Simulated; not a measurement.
## Rock-salt LiBr

Method: r²SCAN0 (plane waves, PAW).

Run with plane-wave cutoff 520 eV, 8×8×8 k mesh, Fermi–Dirac smearing 0.01 eV, scalar-relativistic PAW data made under PBE.

Cell: measured lattice: a = 5.501 Å, b = 5.501 Å, c = 5.501 Å, α = 90.00°, β = 90.00°, γ = 90.00°.

| Property | Result |
|---|---|
| band gap | 7.37 eV (direct) |
| width of the whole s-p valence band | 14.94 eV |

Measured, for comparison: band gap 7.6 eV (temperature not stated, no zero-point or thermal correction; as tabulated in Abedi et al. (2022), arXiv:2211.14644).

Note: cell and atoms aren't relaxed at this level (pressure -0.6 GPa).

Spin–orbit coupling is not included.

Static lattice: no zero-point or thermal effects.
